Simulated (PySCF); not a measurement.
C2H6O, charge -1, doublet, at the geometry of the source list (a state made from the parent by changing its charge; the spin is typed, not shown lowest) (in this run its highest filled SCF level lies above zero, so its values depend strongly on the basis, on diffuse functions most of all); M06/3-21G in PySCF.

Here is a job for PySCF.
```python
from pyscf import gto, scf, dft

mol = gto.M(
    atom='''
C     1.166400    0.054900   -0.080300
O    -0.035400    0.252900   -0.778300
C    -1.170100   -0.028400   -0.001100
H     1.269100   -0.987300    0.248000
H     1.227500    0.706800    0.800500
H     1.971500    0.299500   -0.769600
H    -1.176000   -1.074500    0.331000
H    -2.035400    0.156600   -0.633700
H    -1.217600    0.619600    0.883400
''',
    basis='3-21g',
    charge=-1,
    spin=1,
    verbose=4,
)

mf = dft.UKS(mol)
mf.xc = 'm06'
mf.grids.radi_method = dft.radi.gauss_chebyshev
mf.kernel()
mf.analyze()
```

It wrote (shortened):

```
PySCF version 2.14.0

[INPUT] verbose = 4
[INPUT] num. atoms = 9
[INPUT] num. electrons = 27
[INPUT] charge = -1
[INPUT] spin (= nelec alpha-beta = 2S) = 1
[INPUT] symmetry False subgroup None
[INPUT] Mole.unit = angstrom
[INPUT] Symbol           X                Y                Z      unit          X                Y                Z       unit  Magmom
[...]
nuclear repulsion = 84.1888614678707
number of shells = 27
number of NR pGTOs = 63
number of NR cGTOs = 39
basis = 3-21g
ecp = {}

******** <class 'pyscf.dft.uks.UKS'> ********
method = UKS
initial guess = minao
damping factor = 0
level_shift factor = 0
DIIS = <class 'pyscf.scf.diis.CDIIS'>
diis_start_cycle = 1
diis_space = 8
diis_damp = 0
SCF conv_tol = 1e-09
SCF conv_tol_grad = None
SCF max_cycles = 50
direct_scf = True
direct_scf_tol = 1e-13
number electrons alpha = 14  beta = 13
XC library pyscf.dft.libxc version 7.1.2
    S. Lehtola, C. Steigemann, M. J. T. Oliveira, and M. A. L. Marques,  SoftwareX 7, 1–5 (2018)
XC functionals = m06
    Y. Zhao and D. G. Truhlar,  Theor. Chem. Acc. 120, 215 (2008)
    Y. Zhao and D. G. Truhlar,  Theor. Chem. Acc. 120, 215 (2008)
radial grids: Gauss-Chebyshev [JCP 108, 3226 (1998); DOI:10.1063/1.475719) radial grids
becke partition: Becke, JCP 88, 2547 (1988); DOI:10.1063/1.454033
pruning grids: <function nwchem_prune>
grids dens level: 3
symmetrized grids: False
atomic radii adjust function: <function treutler_atomic_radii_adjust>
small_rho_cutoff = 0
Set gradient conv threshold to 3.16228e-05
tot grids = 99080
init E= -154.188993491492

cycle= 1 E= -153.791327444344  delta_E= 0.398  |g|= 0.487  |ddm|= 4.13
cycle= 2 E= -153.641904124918  delta_E= 0.149  |g|= 0.797  |ddm|= 4.71
cycle= 3 E= -153.902467356927  delta_E= -0.261  |g|= 0.0578  |ddm|= 1.99
cycle= 4 E= -153.904024471903  delta_E= -0.00156  |g|= 0.0357  |ddm|= 0.31
cycle= 5 E= -153.904757759186  delta_E= -0.000733  |g|= 0.00862  |ddm|= 0.328
cycle= 6 E= -153.904883090563  delta_E= -0.000125  |g|= 0.00186  |ddm|= 0.215
cycle= 7 E= -153.904902762919  delta_E= -1.97e-05  |g|= 0.000356  |ddm|= 0.126
cycle= 8 E= -153.904903509331  delta_E= -7.46e-07  |g|= 0.000149  |ddm|= 0.0243
cycle= 9 E= -153.904903558426  delta_E= -4.91e-08  |g|= 2.79e-05  |ddm|= 0.00639
cycle= 10 E= -153.904903559247  delta_E= -8.21e-10  |g|= 2.31e-05  |ddm|= 0.000329
Extra cycle  E= -153.904903558878  delta_E= 3.7e-10  |g|= 3.45e-05  |ddm|= 0.000474
converged SCF energy = -153.904903558878  <S^2> = 0.75120754  2S+1 = 2.0012072
**** SCF Summaries ****
Total Energy =                        -153.904903558877720
Nuclear Repulsion Energy =              84.188861467870723
One-electron Energy =                 -381.243085661711120
Two-electron Energy =                  143.149320634962663
Two-electron Coulomb Energy =          164.975010884146201
DFT Exchange-Correlation Energy =      -21.825690249183527
**** MO energy ****
                             alpha | beta                alpha | beta
[...]
To work with the spin densities directly, `use mulliken_meta_spin()` only printing them here.

 ** Mulliken spin pop alpha/beta on meta-lowdin orthogonal AOs **
 ** Mulliken Spin Density (per AO)  **
spin_pop of  0 C 1s       -0.00000
spin_pop of  0 C 2s        0.05777
spin_pop of  0 C 3s        0.00488
spin_pop of  0 C 2px       0.11472
spin_pop of  0 C 2py       0.00814
spin_pop of  0 C 2pz       0.04508
spin_pop of  0 C 3px       0.01976
spin_pop of  0 C 3py       0.00047
spin_pop of  0 C 3pz       0.00468
spin_pop of  1 O 1s        0.00000
spin_pop of  1 O 2s        0.03473
spin_pop of  1 O 3s        0.00198
spin_pop of  1 O 2px      -0.00517
spin_pop of  1 O 2py       0.00324
spin_pop of  1 O 2pz       0.00828
spin_pop of  1 O 3px       0.00005
spin_pop of  1 O 3py       0.00010
spin_pop of  1 O 3pz       0.00134
spin_pop of  2 C 1s       -0.00000
spin_pop of  2 C 2s        0.05777
spin_pop of  2 C 3s        0.00488
spin_pop of  2 C 2px       0.10273
spin_pop of  2 C 2py       0.01115
spin_pop of  2 C 2pz       0.05399
spin_pop of  2 C 3px       0.01793
spin_pop of  2 C 3py       0.00093
spin_pop of  2 C 3pz       0.00605
spin_pop of  3 H 1s        0.04589
spin_pop of  3 H 2s        0.03540
spin_pop of  4 H 1s        0.04598
spin_pop of  4 H 2s        0.03540
spin_pop of  5 H 1s        0.03753
spin_pop of  5 H 2s        0.02202
spin_pop of  6 H 1s        0.04594
spin_pop of  6 H 2s        0.03540
spin_pop of  7 H 1s        0.03755
spin_pop of  7 H 2s        0.02203
spin_pop of  8 H 1s        0.04598
spin_pop of  8 H 2s        0.03540
 ** Mulliken Spin Density (per atom)  **
spin density of  0 C =      0.25549
spin density of  1 O =      0.04456
spin density of  2 C =      0.25542
spin density of  3 H =      0.08130
spin density of  4 H =      0.08139
spin density of  5 H =      0.05955
spin density of  6 H =      0.08134
spin density of  7 H =      0.05957
spin density of  8 H =      0.08138
 ** Mulliken pop alpha/beta on meta-lowdin orthogonal AOs **
 ** Mulliken pop       alpha | beta **
[...]
In total            14.00000 | 13.00000
 ** Mulliken atomic charges   ( Nelec_alpha | Nelec_beta ) **
charge of  0C =     -0.19744  (     3.22647      2.97098 )
charge of  1O =     -0.43422  (     4.23939      4.19483 )
charge of  2C =     -0.19744  (     3.22643      2.97101 )
charge of  3H =     -0.03887  (     0.56009      0.47879 )
charge of  4H =     -0.03882  (     0.56010      0.47872 )
charge of  5H =     -0.00776  (     0.53365      0.47410 )
charge of  6H =     -0.03887  (     0.56010      0.47877 )
charge of  7H =     -0.00775  (     0.53366      0.47409 )
charge of  8H =     -0.03883  (     0.56010      0.47872 )

WARN: System has nonzero charge -1; the dipole moment is origin-dependent.
Location of origin: [0. 0. 0.]

Dipole moment(X, Y, Z, Debye):  0.03479, -0.25028,  0.77198
```
